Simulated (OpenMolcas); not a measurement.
**SO2 (sulfur dioxide), step by step**

Aim: the energy (UHF/STO-3G), then a single-point energy (CASSCF(4,4)/STO-3G), then a single-point energy (CASPT2(4,4)/STO-3G), then the energy (SC-NEVPT2(4,4)/STO-3G), then the energy (MRCI(4,4)/STO-3G) of SO2 (sulfur dioxide). 

Program for the calculation: OpenMolcas 26.06.

4 further runs of the same task are left out: 4 that didn't finish.

**Experimental background.**

In its ground state SO$_2$ is a bent molecule with two equivalent, short S–O bonds of multiple-bond character, whose motions are a symmetric stretch $\nu_1$, a bend $\nu_2$ and an antisymmetric stretch $\nu_3$.

For the ground state, FTIR absorption of 1000 µL/L SO$_2$ in SF$_6$ at about atmospheric pressure has its characteristic peak at $1360$ cm$^{-1}$ [2]. The source calls this the symmetrical stretch [2], but the position is that of $\nu_3$; $\nu_1$ lies well below it. The monomer in its stable site in solid argon at 10 K has $\nu_3$ at $1355.0$ cm$^{-1}$ [3], and the small difference may come from the matrix.

Most of the values here are for the excited $\tilde{C}\,^1B_2$ state. Its 0–0 origin, from rotationally resolved UV spectra of earlier work, is $42573.450 \pm 0.004$ cm$^{-1}$ (uncertainties for this state are $2\sigma$) [1]. This origin includes the change in zero-point energy, which puts it roughly 700 cm$^{-1}$ below the difference between the potential minima. The same earlier work gives $\nu_2 = 377.483 \pm 0.004$ cm$^{-1}$, and a Coriolis-deperturbed fit based on earlier data gives $\nu_1 = 960.047 \pm 0.019$ cm$^{-1}$ [1].

IR-UV double resonance fluorescence in a supersonic jet places the $\nu_3$ fundamental at $212.576 \pm 0.006$ cm$^{-1}$ and the deperturbed levels $(0,0,3)$ and $(0,0,5)$ at $890.943 \pm 0.011$ and $1595.795 \pm 0.013$ cm$^{-1}$ [1]. The step from one to three quanta is thus 678 cm$^{-1}$, more than three times the fundamental, so no harmonic ladder describes this mode. Combination levels include $(0,1,1)$ at $582.196 \pm 0.010$ cm$^{-1}$, also deperturbed, and $(1,0,1)$ at $1261.311 \pm 0.007$ cm$^{-1}$ [1].

The effective rotational constants of the $\tilde{C}$ zero-point level, again from earlier work, are $A = 1.15050 \pm 0.00009$, $B = 0.34751 \pm 0.00005$ and $C = 0.26537 \pm 0.00004$ cm$^{-1}$ [1]. With one quantum of $\nu_3$ they become $1.1474 \pm 0.0016$, $0.3444 \pm 0.0005$ and $0.2614 \pm 0.0004$ cm$^{-1}$ [1].

In the absorption band between 190 and 220 nm, trace SO$_2$ in SF$_6$ has a peak at $205.79$ nm, located from the common zero of first-derivative spectra taken with an excimer lamp [4]. It is a single vibronic feature and not a vertical excitation energy.

Double ionisation of an effusive jet by $40.81$ eV photons, followed by electron and ion coincidences, yields O$_2^+$ + S$^+$ with an onset at about $35.3$ eV and peak intensity at about $36.2$ eV [5]. The channel arises from dication states in the region of $^3B_1$, $^1B_1$ and $^1B_2$, and its onset is well above the thermodynamic threshold for ground-state products [5].

Sources

[1] "Observation of b$_2$ symmetry vibrational levels of the SO$_2$ $\tilde{\mbox{C}}$ $^1$B$_2$ state: Vibrational level staggering, Coriolis interactions, and rotation-vibration constants" (2016, arXiv:1604.06817)
[2] "Electrochemical and Infrared Absorption Spectroscopy Detection of SF6 Decomposition Products" (2017, doi:10.3390/s17112627)
[3] "Structure and IR Spectroscopic Properties of HNCO Complexes with SO2 Isolated in Solid Argon" (2021, doi:10.3390/molecules26216441)
[4] "Application of Excimer Lamp in Quantitative Detection of SF6 Decomposition Component SO2" (2021, doi:10.3390/s21248165)
[5] "Abiotic molecular oxygen production -- ionic pathway from sulphur dioxide" (2021, arXiv:2108.12672)

This is context; the session makes no direct comparison.

## Step 1: The molecule

SO2: 3 atoms, total charge 0, spin state singlet. As SMILES, `O=S=O`. The S2–O3 distance was set to 2.505 Å, away from the relaxed value. At this shape a bond of the SMILES string is far longer than usual.

Bond lengths: O1–S2 1.431 Å. A long bond or contact: S2–O3 2.505 Å.

## Step 2: A single-point energy at UHF/STO-3G (run 1)

File step1.input:

```
* O2S Hartree-Fock

&GATEWAY
 BasLib = $CurrDir
 Coord
 3
 bohr
 O     -2.45844865     3.14902828    -0.99013523
 S     -0.10774273     2.60380449     0.23119476
 O      1.33206795    -1.89592443     0.51536611
 Basis = STO-3G
 Group = NoSym

&SEWARD

&SCF
 UHF
 Scramble = 0.25
 PrOrbitals = 1 1
```

The basis set STO-3G is read from a file made from the Basis Set Exchange's data (not shown).

The run is started by

```console
$ export MOLCAS_MEM=1860
$ pymolcas step1.input > step1.log
```

The program printed:

```text
--- Start Module: gateway ---
[...]
--- Stop Module: gateway /rc=_RC_ALL_IS_WELL_ ---
--- Start Module: seward ---
[...]
      Basis functions           19
--- Stop Module: seward /rc=_RC_ALL_IS_WELL_ ---
--- Start Module: scf ---
[...]
       Convergence after  79 Iterations
[...]
::    Total SCF energy                               -540.7446300702
[...]
      Total spin, S                                     0.9880829521
[...]
      Total electronic charge=   32.000000
      Total            charge=   -0.000000
[...]
      Dipole Moment (debye):
      Origin of the operator (angstrom)=   -0.1776    0.8546   -0.0017
                   X=  5.7433E-01               Y= -5.0790E-02               Z=  3.0757E-01           Total=  6.5348E-01
      Quadrupole Moment (debye*angstrom):
[...]
--- Stop Module: scf /rc=_RC_ALL_IS_WELL_ ---
[...]
```

Wall time 3.3 s (1 thread of Arm Neoverse V2, shared host); peak memory 0.37 GiB.

## Step 3: The energy at CASSCF(4,4)/STO-3G (run 2)

File step2.inp:

```
&GATEWAY
  BasLib
  $CurrDir
  Coord
  3
  bohr
  O     -2.45844865     3.14902828    -0.99013523
  S     -0.10774273     2.60380449     0.23119476
  O      1.33206795    -1.89592443     0.51536611
  Basis
  STO-3G
  Group
  NoSym

&SEWARD

&RASSCF
  FileOrb
  $CurrDir/step1.UnaOrb
  Spin
  1
  Nactel
  4 0 0
  Inactive
  14
  Ras2
  4
  OrbListing
  Nothing
  OrbAppear
  Compact
```

The basis set STO-3G is read from a file made from the Basis Set Exchange's data (not shown).

The run is started by

```console
$ export MOLCAS_MEM=1860
$ pymolcas step2.inp > step2.log
```

The program printed:

```text
--- Start Module: gateway ---
[...]
--- Stop Module: gateway /rc=_RC_ALL_IS_WELL_ ---
--- Start Module: seward ---
[...]
      Basis functions           19
--- Stop Module: seward /rc=_RC_ALL_IS_WELL_ ---
--- Start Module: rasscf ---
[...]
      Number of active orbitals                  4
[...]
      Spin quantum number                      0.0
[...]
      Active orbitals                            4
[...]
      Number of CSFs                            20
[...]
      Number of root(s) required                 1
[...]
      Convergence after 17 iterations
[...]
      printout of CI-coefficients larger than  0.05 for root  1
      energy=    -540.747587
      conf/sym  1111     Coeff  Weight
             1  2200  -0.54658 0.29875
             6  2020   0.50609 0.25613
            10  udud   0.38686 0.14966
            14  0202   0.36134 0.13057
            15  uudd  -0.21182 0.04487
            20  0022  -0.34642 0.12001
      Natural orbitals and occupation numbers for root  1
      sym 1:   1.304305   1.053175   0.946827   0.695694
      ************************************************************************************************************************
      *                                                    Final results                                                     *
[...]
::    RASSCF root number  1 Total energy:   -540.74758666
[...]
      Total electronic charge=   32.000000
      Total            charge=   -0.000000
[...]
      Dipole Moment (debye):
      Origin of the operator (angstrom)=   -0.1776    0.8546   -0.0017
                   X=  5.8118E-01               Y= -3.9938E-02               Z=  3.1252E-01           Total=  6.6109E-01
      Quadrupole Moment (debye*angstrom):
[...]
--- Stop Module: rasscf /rc=_RC_ALL_IS_WELL_ ---
[...]
```

It took 1.9 s on 1 thread of Arm Neoverse V2, shared host; peak memory 0.37 GiB.

## Step 4: The energy at CASPT2(4,4)/STO-3G (run 3)

File step3.inp:

```
>>> EXPORT MOLCAS_PRINT=2

&GATEWAY
 BasLib
 $CurrDir
 Coord
 3
 bohr
 O     -2.45844865     3.14902828    -0.99013523
 S     -0.10774273     2.60380449     0.23119476
 O      1.33206795    -1.89592443     0.51536611
 Basis
 STO-3G
 Group
 NoSym

&SEWARD

&RASSCF
 FileOrb
 $CurrDir/step2.RasOrb
 Spin
 1
 Nactel
 4 0 0
 Inactive
 14
 Ras2
 4
 OrbListing
 Nothing
 OrbAppear
 Compact

&CASPT2
 Imaginary
 0.1
 Frozen
 7
```

The basis set STO-3G is read from a file made from the Basis Set Exchange's data (not shown).

The run is started by

```console
$ export MOLCAS_MEM=1860
$ pymolcas step3.inp > step3.log
```

The program printed:

```text
--- Start Module: gateway ---

                                              &GATEWAY

                       available to each process: 1.9 GB of memory, 1 thread

 Basis Set     1 Label: O.STO-3G
 Basis set is read from library:.
 basistype.tbl is not found

 Basis Set     2 Label: S.STO-3G
 Basis set is read from library:.
 basistype.tbl is not found

 Basis Set     3 Label: O.STO-3G
 Basis set is read from library:.
 basistype.tbl is not found

++    Symmetry information:
      ---------------------

                    Character Table for C1

                             E
                    a        1  x, y, xy, Rz, z, xz, Ry, yz, Rx, I
--

++    Basis set information:
      ----------------------

      Basis set label: O.STO-3G.........

[... 116 lines left out ...]
      Nuclear repulsion energy =   84.23660506
[... 85 lines left out ...]
      Note: transformation to natural orbitals
[... 4 lines left out ...]
      conf/sym  1111     Coeff  Weight
[... 14 lines left out ...]
++    Final optimization conditions:
[... 16 lines left out ...]
::    RASSCF root number  1 Total energy:   -540.74758666
[... 42 lines left out ...]
      Natural orbitals for root   1 are written to the RASORB.1 file
[... 53 lines left out ...]
      Imaginary shift                            0.10
[... 11 lines left out ...]
++ CASPT2 computation for group   1

********************************************************************************
 Multi-State initialization phase begins for group   1
--------------------------------------------------------------------------------
********************************************************************************
 Compute H0 matrices for state    1
--------------------------------------------------------------------------------
--------------------------------------------------------------------------------
 H0 matrices have been computed.

********************************************************************************
  CASPT2 EQUATION SOLUTION
--------------------------------------------------------------------------------
 Invalid disk address                    -8
 I/O error in DaFile_checkarg
 Unit =                    45

--- Stop Module: caspt2 /rc=-6 ---

.########################.
.# Non-zero return code #.
.########################.

    Timing: Wall=1.60 User=0.98 System=0.35
```

Run time: 1.8 s. Hardware: 1 thread of Arm Neoverse V2, shared host; peak memory 0.37 GiB.

The job broke off with an error.

## Step 5: The energy at SC-NEVPT2(4,4)/STO-3G (run 4)

File step4.inp:

```
>>> EXPORT MOLCAS_PRINT=2

&gateway
  baslib=$CurrDir
  coord
  3
  bohr
  O     -2.45844865     3.14902828    -0.99013523
  S     -0.10774273     2.60380449     0.23119476
  O      1.33206795    -1.89592443     0.51536611
  basis=STO-3G
  group=NoSym

&seward

&rasscf
  fileorb=$CurrDir/step2.RasOrb
  spin=1
  nactel=4 0 0
  inactive=14
  ras2=4
  orblisting=Nothing
  orbappear=Compact

&caspt2
  sc-nevpt2
  frozen=7
```

The basis set STO-3G is read from a file made from the Basis Set Exchange's data (not shown).

The run is started by

```console
$ export MOLCAS_MEM=1860
$ pymolcas step4.inp > step4.log
```

The program printed:

```text
--- Start Module: gateway ---
[...]
--- Stop Module: gateway /rc=_RC_ALL_IS_WELL_ ---
[...]
      Basis functions           19
[...]
--- Start Module: rasscf ---
[...]
      Number of active orbitals                  4
[...]
      Spin quantum number                      0.0
[...]
      Active orbitals                            4
[...]
      Number of CSFs                            20
[...]
      Number of root(s) required                 1
[...]
      Convergence after  4 iterations
[...]
      printout of CI-coefficients larger than  0.05 for root  1
      energy=    -540.747587
      conf/sym  1111     Coeff  Weight
             1  2200  -0.54658 0.29875
             6  2020   0.50609 0.25613
            10  udud   0.38686 0.14966
            14  0202   0.36134 0.13057
            15  uudd  -0.21182 0.04487
            20  0022  -0.34642 0.12001
      Natural orbitals and occupation numbers for root  1
      sym 1:   1.304305   1.053174   0.946827   0.695693
      ************************************************************************************************************************
      *                                                    Final results                                                     *
[...]
::    RASSCF root number  1 Total energy:   -540.74758666
[...]
      Total electronic charge=   32.000000
      Total            charge=   -0.000000
[...]
      Dipole Moment (debye):
      Origin of the operator (angstrom)=   -0.1776    0.8546   -0.0017
                   X=  5.8113E-01               Y= -3.9900E-02               Z=  3.1250E-01           Total=  6.6103E-01
      Quadrupole Moment (debye*angstrom):
[...]
--- Stop Module: rasscf /rc=_RC_ALL_IS_WELL_ ---
--- Start Module: caspt2 ---
[...]
 ###    WARNING: User changed nr of frozen orbitals.                         ###
 ###############################################################################
[...]
      E2 (Variational):          -0.0563791732
[...]
      E2 (Variational):          -0.0563406769
      Total energy:            -540.8039273334
[...]
      Reference weight:           0.97257
[...]
::    SC-NEVPT2 Root  1     Total energy:   -540.80392733
[...]
--- Stop Module: caspt2 /rc=_RC_ALL_IS_WELL_ ---
[...]
```

Wall time 1.9 s (1 thread of Arm Neoverse V2, shared host); peak memory 0.36 GiB.

## Step 6: The energy at MRCI(4,4)/STO-3G (run 5)

File step5.inp:

```
&GATEWAY
 BasLib = $CurrDir
 Coord
 3
 bohr
 O     -2.45844865     3.14902828    -0.99013523
 S     -0.10774273     2.60380449     0.23119476
 O      1.33206795    -1.89592443     0.51536611
 Basis = STO-3G
 Group = NoSym

&SEWARD

&RASSCF
 FileOrb = $CurrDir/step2.RasOrb
 Spin = 1
 Nactel = 4 0 0
 Inactive = 14
 Ras2 = 4
 OrbListing = Nothing
 OrbAppear = Compact

&MOTRA
 LumOrb
 Frozen = 7

&GUGA
 Electrons = 18
 Spin = 1
 Inactive = 7
 Active = 4
 CIAll = 1

&MRCI
 SDCI
```

The basis set STO-3G is read from a file made from the Basis Set Exchange's data (not shown).

The run is started by

```console
$ export MOLCAS_MEM=1860
$ pymolcas step5.inp > step5.log
```

The program printed:

```text
--- Start Module: gateway ---
[...]
--- Stop Module: gateway /rc=_RC_ALL_IS_WELL_ ---
[...]
      Basis functions           19
[...]
      Number of active orbitals                  4
[...]
      Spin quantum number                      0.0
[...]
      Active orbitals                            4
[...]
      Number of CSFs                            20
[...]
      Number of root(s) required                 1
[...]
      Convergence after  4 iterations
[...]
      printout of CI-coefficients larger than  0.05 for root  1
      energy=    -540.747587
      conf/sym  1111     Coeff  Weight
             1  2200  -0.54658 0.29875
             6  2020   0.50609 0.25613
            10  udud   0.38686 0.14966
            14  0202   0.36134 0.13057
            15  uudd  -0.21182 0.04487
            20  0022  -0.34642 0.12001
      Natural orbitals and occupation numbers for root  1
      sym 1:   1.304305   1.053174   0.946827   0.695693
      ************************************************************************************************************************
      *                                                    Final results                                                     *
[...]
::    RASSCF root number  1 Total energy:   -540.74758666
[...]
      Dipole Moment (debye):
      Origin of the operator (angstrom)=   -0.1776    0.8546   -0.0017
                   X=  5.8113E-01               Y= -3.9900E-02               Z=  3.1250E-01           Total=  6.6103E-01
      Quadrupole Moment (debye*angstrom):
[...]
      *** WARNING: Default frozen orbitals is overwritten by user input.
      *** Default values:   7
[...]
--- Start Module: guga ---
[...]
--- Stop Module: guga /rc=_RC_ALL_IS_WELL_ ---
--- Start Module: mrci ---
[...]
       (But an ACPF correction will be computed)
       USE THE DEFAULT ACPF G-VALUE GFAC=  0.11111111111111110
[...]
                      CI ENERGY:  -540.82688538
[...]
                ACPF CORRECTION:    -0.00701403
[...]
      Total electronic charge=   32.000000
      Total            charge=   -0.000000
[...]
     ACPF CORRECTION:     -0.00701403
[...]
  CI State   1     Total energy:   -540.82688538     QDav:     -0.00797900     QACPF:     -0.00701403
[...]
--- Stop Module: mrci /rc=_RC_ALL_IS_WELL_ ---
[...]
```

It took 3.3 s on 1 thread of Arm Neoverse V2, shared host; peak memory 0.37 GiB.

## Step 7: Summary of results

| quantity | value |
| --- | --- |
| run 1, UHF/STO-3G: total energy | -540.74463 Eh |
| run 1, UHF/STO-3G: dipole moment | 0.65 D |
| run 1, UHF/STO-3G: HOMO energy | -7.45 eV |
| run 1, UHF/STO-3G: LUMO energy | 6.66 eV |
| run 1, UHF/STO-3G: HOMO–LUMO gap | 14.11 eV |
| run 1, UHF/STO-3G: ⟨S²⟩ | 1.964 |
| run 2, CASSCF(4,4)/STO-3G: total energy | -540.74759 Eh |
| run 2, CASSCF(4,4)/STO-3G: dipole moment (CASSCF density) | 0.66 D |
| run 4, SC-NEVPT2(4,4)/STO-3G: total energy | -540.80393 Eh |
| run 4, SC-NEVPT2(4,4)/STO-3G: dipole moment (CASSCF density) | 0.66 D |
| run 5, MRCI(4,4)/STO-3G: total energy | -540.82689 Eh |
| run 5, MRCI(4,4)/STO-3G: dipole moment (CASSCF density) | 0.66 D |
| run 3, CASPT2(4,4)/STO-3G | no result (crashed) |

What this shows: ⟨S²⟩ (run 1, UHF/STO-3G) is 1.96 where a pure singlet has 0.00: the reference is spin-contaminated. Mulliken charges (run 5, MRCI(4,4)/STO-3G) of the CASSCF density run from -0.28 on O1 to +0.29 on S2; they depend strongly on the basis. 1 of the 5 runs did not end normally.
